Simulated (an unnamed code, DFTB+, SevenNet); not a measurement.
# Cohesive energy of hcp Co: levels of theory against measurement

Reference value: 4.47 eV/atom (measured, finite-temperature (and zero-point) corrections as in the cited sets; as tabulated in Jana et al. (2018), arXiv:1807.00350).

```
level (code)                   value (eV/atom)  cell (Å³/atom)
-----------------------------  ---------------  --------------
GFN1-xTB as cut by DFTB+                  2.68           10.35
SevenNet-0                                5.40           10.78
SevenNet-l3i5                             5.81           10.81
LDA (unnamed code)                              6.67           10.01
PBE (unnamed code)                               ___           10.86
PBEsol (unnamed code)                            ___           10.37
r²SCAN (unnamed code)                            ___           10.64
B3LYP (VWN-RPA form) (unnamed code)             2.82           11.05
HSE06 (unnamed code)                            3.14           11.98
PBE0 (unnamed code)                             3.31           11.81
r²SCAN0 (unnamed code)                          2.95           12.13
```

Question: What belongs in the gaps?

Answer: 
- PBE (unnamed code), value (eV/atom): 5.02
- PBEsol (unnamed code), value (eV/atom): 5.84
- r²SCAN (unnamed code), value (eV/atom): 4.70

Errors against the reference: GFN1-xTB as cut by DFTB+ -1.79 eV/atom, SevenNet-0 +0.93 eV/atom, SevenNet-l3i5 +1.34 eV/atom, LDA +2.20 eV/atom, PBE +0.55 eV/atom, PBEsol +1.37 eV/atom, r²SCAN +0.23 eV/atom, B3LYP (VWN-RPA form) -1.65 eV/atom, HSE06 -1.33 eV/atom, PBE0 -1.16 eV/atom, r²SCAN0 -1.52 eV/atom.

Leaving aside GFN1-xTB as cut by DFTB+ (doubt noted below), SevenNet-0 (doubt noted below), SevenNet-l3i5 (doubt noted below), B3LYP (VWN-RPA form) (doubt noted below), HSE06 (doubt noted below), PBE0 (doubt noted below), r²SCAN0 (doubt noted below): Closest of the ranked levels: r²SCAN (+0.23 eV/atom). Farthest off among them: LDA (+2.20 eV/atom). Of the ranked levels only r²SCAN lands within 0.5 eV/atom. All 4 levels lie above the reference. A very large miss is first of all the level's own, though another phase or state, or a fault of the measured value, is possible (LDA).

Free atoms are spin-polarised, in the lowest state found; at levels without +SOC their spin–orbit coupling is left out. Spin-polarised runs: LDA (parallel moments), PBE (parallel moments), PBEsol (parallel moments), r²SCAN (parallel moments), B3LYP (VWN-RPA form) (parallel moments), HSE06 (parallel moments), PBE0 (parallel moments), r²SCAN0 (parallel moments). GFN1-xTB as cut by DFTB+: the free atoms are run in the same model without spin. GFN1-xTB as cut by DFTB+: the method was fitted mainly to molecules. GFN1-xTB as cut by DFTB+: this magnet was run without spin. GFN1-xTB as cut by DFTB+: codes differ in how they cut the long-range tail of xTB's charge interaction in a crystal, so the value belongs to this code. SevenNet-0, SevenNet-l3i5: free atoms can lie outside what these potentials were trained on. B3LYP (VWN-RPA form), HSE06, PBE0, r²SCAN0: the free atom's electronic state is in doubt. HSE06, PBE0, r²SCAN0: the crystal's state is in doubt too, since the cells come out far too large (at HSE06 and PBE0 stretched along c, to 4.45 and 4.42 Å against 4.02 Å at r²SCAN), so these values and cells are no fair measure of the hybrids. Each level is taken at its own relaxed cell. Cutoffs and k meshes differ between the levels. The unnamed code's density-functional and Hartree–Fock values are scalar-relativistic unless marked +SOC, with PAW data made under PBE.

Machine-learned potentials (SevenNet-0, SevenNet-l3i5) are trained on DFT data: a solid inside that data is no test of them.

Differences are worked out from the printed values.
